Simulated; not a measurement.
# Al₂H (quartet): correlated methods under varied settings at scale of all distances = 2.425, part 2 of 2

Gaussian basis; the settings change from run to run. The steps go on from the part before.

**7. CASSCF(5,7)/6-31G**

The input, in.yaml:

```yaml
crystal:
  periodic: [false, false, false]
  atoms:
    - {symbol: Al, position_ang: [0.000000, 0.000000, 0.628212]}
    - {symbol: Al, position_ang: [0.000000, 0.000000, -5.095797]}
    - {symbol: H, position_ang: [0.000000, 0.000000, 4.467586]}
basis:
  gaussian: {orbitals: 6-31G}
magnetization: {spin_polarized: false, initial_magnetization: 3}
correlation: {active_space: {window: {electrons: 5, orbitals: 7}}}
accuracy: high
```

Run with:

```console
dft run in.yaml --threads 1 --pin off --events-out ev --progress --plain --max-ram 2393MiB
```

The log of the run, cut to the lines that bear on the results:

```text
Functional definition: HF
  name "HF"
  cite "Fock, Z. Phys. 61, 126 (1930) doi:10.1007/BF01340294"
  parent pbe
[...]
545 factors; integrals over basis functions are off by at most 3.4e-9 eV
[...]
mean field -13175.95904621 eV, -484.2075639624 hartree, gradient 1.6e-8 eV, S^2 3.750000; 19 other end points of the search recorded, 0 dependent functions left out
reference -13175.95904621 eV, -484.2075639624 hartree; 15, 12 occupied and 13, 16 virtual orbitals, 545 factors
state -13176.67307886 eV, -484.2338041784 hartree
the orbitals are reached from a further start. From the first start the search ends at -13176.67025853 eV, -484.2337005332 hartree
Total energy: -13176.67307886 eV, -484.2338041784 hartree
```

Run time: 5.5 s. Hardware: 1 thread of Intel Xeon 6975P-C, shared host.

From the report: 245 determinants; active occupations 1.91, 1.00, 1.00, 1.00, 0.04, 0.04, 0.01.

**8. BCCD(T) on UHF/def2-SVP**

The input, in.yaml:

```yaml
crystal:
  periodic: [false, false, false]
  atoms:
    - {symbol: Al, position_ang: [0.000000, 0.000000, 0.628212]}
    - {symbol: Al, position_ang: [0.000000, 0.000000, -5.095797]}
    - {symbol: H, position_ang: [0.000000, 0.000000, 4.467586]}
basis:
  gaussian: {orbitals: def2-SVP}
magnetization: {spin_polarized: true, initial_magnetization: 3}
correlation: {method: bccd_t, electrons: outside_noble_gas}
```

The command is unchanged.

The log of the run, cut to the lines that bear on the results:

```text
Functional definition: HF
  name "HF"
  cite "Fock, Z. Phys. 61, 126 (1930) doi:10.1007/BF01340294"
  parent pbe
[...]
370 factors; integrals over basis functions are off by at most 3.9e-4 eV
[...]
mean field -13172.45867687 eV, -484.0789277617 hartree, gradient 2.3e-6 eV, S^2 3.766385; 37 other end points of the search recorded, 0 dependent functions left out
determinant -13172.45867687 eV, -484.0789277617 hartree, with singles and doubles -13174.83570379 eV, -484.1662818898 hartree
determinant -13172.43113340 eV, -484.0779155581 hartree, with singles and doubles -13174.80922316 eV, -484.1653087447 hartree
determinant -13172.42260024 eV, -484.0776019700 hartree, with singles and doubles -13174.80165027 eV, -484.1650304461 hartree
determinant -13172.39362226 eV, -484.0765370490 hartree, with singles and doubles -13174.77555940 eV, -484.1640716242 hartree
[...]
determinant -13172.31804329 eV, -484.0737595729 hartree, with singles and doubles -13174.70867247 eV, -484.1616135752 hartree
determinant -13170.81641747 eV, -484.0185758420 hartree, with singles and doubles -13174.32049929 eV, -484.1473484736 hartree
determinant -13170.67626875 eV, -484.0134254716 hartree, with singles and doubles -13174.24794345 eV, -484.1446820959 hartree
10 core orbitals not correlated: weight in the atoms' cores, before any rotation towards them, 1.000 or more for the frozen orbitals, at most 0.000 for the correlated occupied ones
reference -13172.45867687 eV, -484.0789277617 hartree; 5, 2 occupied and 26, 29 virtual orbitals, 370 factors
second order -1.58923302 eV of doubles, -0.00000000 eV of singles
cycle   1  -2.37601796 eV  change    1.2e-3 eV  update   2.0e-3
[...]
cycle   8  -2.37396807 eV  change   -3.8e-6 eV  update   7.5e-6
perturbative correction -0.03504922 eV, -0.0012880350 hartree
Total energy: -13174.86769416 eV, -484.1674575143 hartree
```

Run time: 7 s. Hardware: 1 thread of Intel Xeon 6975P-C, shared host.

From the report: ⟨S²⟩ of the determinant 3.766 (pure quartet: 3.75); correlation -2.4090 eV; largest double amplitude 0.11.

**9. MRCISD+Q(relaxed)(5,8)/6-31G**

The input, in.yaml:

```yaml
crystal:
  periodic: [false, false, false]
  atoms:
    - {symbol: Al, position_ang: [0.000000, 0.000000, 0.628212]}
    - {symbol: Al, position_ang: [0.000000, 0.000000, -5.095797]}
    - {symbol: H, position_ang: [0.000000, 0.000000, 4.467586]}
basis:
  gaussian: {orbitals: 6-31G}
magnetization: {spin_polarized: false, initial_magnetization: 3}
correlation: {method: fic_mrcisd_q_relaxed, electrons: outside_noble_gas, active_space: {window: {electrons: 5, orbitals: 8}}}
```

The command is unchanged.

The log of the run, cut to the lines that bear on the results:

```text
Functional definition: HF
  name "HF"
  cite "Fock, Z. Phys. 61, 126 (1930) doi:10.1007/BF01340294"
  parent pbe
[...]
309 factors; integrals over basis functions are off by at most 1.9e-4 eV
[...]
mean field -13175.95897228 eV, -484.2075612454 hartree, gradient 9.2e-7 eV, S^2 3.750000; 19 other end points of the search recorded, 0 dependent functions left out
reference -13175.95897228 eV, -484.2075612454 hartree; 15, 12 occupied and 13, 16 virtual orbitals, 309 factors
state -13176.75739226 eV, -484.2369026385 hartree
contracted CI cycle   1: correlation 0.00000000 eV, 0.0000000000 hartree, residual 3.74e0 eV
contracted CI cycle   2: correlation -0.78343902 eV, -0.0287908529 hartree, residual 7.09e-1 eV
contracted CI cycle   3: correlation -0.80742213 eV, -0.0296722161 hartree, residual 1.89e-1 eV
contracted CI cycle   4: correlation -0.80880508 eV, -0.0297230386 hartree, residual 6.40e-2 eV
[...]
contracted CI cycle   6: correlation -0.81036895 eV, -0.0297805094 hartree, residual 3.55e-2 eV
contracted CI cycle   7: correlation -0.81049893 eV, -0.0297852862 hartree, residual 2.39e-2 eV
contracted CI cycle   8: correlation -0.81054733 eV, -0.0297870649 hartree, residual 1.87e-2 eV
contracted CI cycle   9: correlation -0.81057804 eV, -0.0297881934 hartree, residual 1.28e-2 eV
contracted CI cycle  10: correlation -0.81058622 eV, -0.0297884942 hartree, residual 5.56e-3 eV
contracted CI cycle  11: correlation -0.81058773 eV, -0.0297885495 hartree, residual 2.47e-3 eV
contracted CI cycle  12: correlation -0.81058805 eV, -0.0297885612 hartree, residual 8.92e-4 eV
state -13176.75602429 eV, -484.2368523668 hartree; corrected -13177.60926363 eV, -484.2682083342 hartree
state -13176.75602429 eV, -484.2368523668 hartree; corrected -13177.60926363 eV, -484.2682083342 hartree
WARN: the results are in doubt because another end's mean lies 0.001 eV lower, and its corrected mean 0.000 eV higher
Total energy: -13177.60926363 eV, -484.2682083342 hartree
In doubt: another end's mean lies 0.001 eV lower, and its corrected mean 0.000 eV higher
```

Run time: 6.5 s. Hardware: 1 thread of Intel Xeon 6975P-C, shared host.

From the report: 150 determinants; active occupations 1.91, 1.00, 1.00, 1.00, 0.04, 0.04, 0.01, 0.01. Mind the lines of doubt at the end of the log.

**10. CCSD(T) on UHF/6-31++G****

The input, in.yaml:

```yaml
crystal:
  periodic: [false, false, false]
  atoms:
    - {symbol: Al, position_ang: [0.000000, 0.000000, 0.628212]}
    - {symbol: Al, position_ang: [0.000000, 0.000000, -5.095797]}
    - {symbol: H, position_ang: [0.000000, 0.000000, 4.467586]}
basis:
  gaussian: {orbitals: "6-31++G**", fitting: {mean_field: def2-universal-jkfit}}
magnetization: {spin_polarized: true, initial_magnetization: 3}
correlation: {method: ccsd_t, electrons: valence}
scf: {lower_state_search: off}
output: {forces: true}
```

Launched as before.

The log of the run, cut to the lines that bear on the results:

```text
Functional definition: HF
  name "HF"
  cite "Fock, Z. Phys. 61, 126 (1930) doi:10.1007/BF01340294"
  parent pbe
[...]
274 factors; integrals over basis functions are off by at most 4.7e-1 eV
[...]
mean field -13176.14242240 eV, -484.2143029129 hartree, gradient 2.0e-6 eV, S^2 3.764929; 0 other end points of the search recorded, 0 dependent functions left out
10 core orbitals not correlated: weight in the atoms' cores, before any rotation towards them, 1.000 or more for the frozen orbitals, at most 0.000 for the correlated occupied ones
reference -13176.14242240 eV, -484.2143029129 hartree; 5, 2 occupied and 37, 40 virtual orbitals, 274 factors
second order -1.62415579 eV of doubles, -0.00000000 eV of singles
cycle   1  -2.11307750 eV  change   -4.9e-1 eV  update   8.1e-2
[...]
cycle  27  -2.41599923 eV  change   -1.9e-9 eV  update   1.4e-8
perturbative correction -0.03110690 eV, -0.0011431575 hartree
[...]
Total energy: -13178.58952852 eV, -484.3042324043 hartree
Atom 0 at     0.000000     0.000000     0.628212 Å, force     0.000000    -0.000000    -0.032793 eV/Å
Atom 1 at     0.000000     0.000000    -5.095797 Å, force    -0.000000     0.000000     0.036001 eV/Å
Atom 2 at     0.000000     0.000000     4.467586 Å, force     0.000000    -0.000000    -0.003208 eV/Å
Dipole moment:    -0.000000    -0.000000    -0.064783 e Å
Checks for a lower state left out: starts, cluster_reference, orbital_swaps, neighbouring_geometries, increment
```

Wall time 2.5 s (1 thread of Intel Xeon 6975P-C, shared host).

From the report: ⟨S²⟩ of the determinant 3.765 (pure quartet: 3.75); correlation -2.4471 eV; T1 0.013; largest double amplitude 0.08.

**11. All runs side by side**

Where basis and cores are those of an earlier FCI/6-31G run (-13177.5808 eV), and the state is the same kind, the miss against it is given. † marks a result that the program doubts.

```tsv
level	correlated	functions	energy (eV)	from FCI (meV)	time
MP2 on UHF/6-31G	outside noble gas	28	-13176.8917	689.2	0.72 s
CCSDT(Q) on UHF/6-31G (beside a point charge)	valence	28	-13177.9817		10 s
CCSD(T) on ROHF/6-31G	valence	28	-13177.5702	10.7	2 s
BCCD on ROHF/6-31G	outside noble gas	28	-13177.5636	17.2	1.9 s
CCSD on UHF/def2-SVPD	valence	56	-13175.1093		10 s
CASSCF(5,7)/6-31G		28	-13176.6731	907.8	5.5 s
BCCD(T) on UHF/def2-SVP	outside noble gas	41	-13174.8677		7 s
MRCISD+Q(relaxed)(5,8)/6-31G †	outside noble gas	28	-13177.6093	-28.4	6.5 s
CCSD(T) on UHF/6-31++G**	valence	52	-13178.5895		2.5 s
```

**12. Outcome**

This closing draws on all 2 parts.

| quantity | value |
| --- | --- |
| runs | 9 |
| quickest | MP2 on UHF/6-31G, 0.72 s |
| slowest | CCSDT(Q) on UHF/6-31G (beside a point charge), 10 s |

Total energies in different bases, with other cores or another treatment of relativity can't be set against each other. CCSDT(Q) on UHF/6-31G (beside a point charge) took 14 times as long as MP2 on UHF/6-31G; the jobs differ in more than the method. Among the correlated runs with a miss given, it spans -28 to +689 meV. Hartree-Fock, CASSCF and CASCI lack dynamic correlation by design.
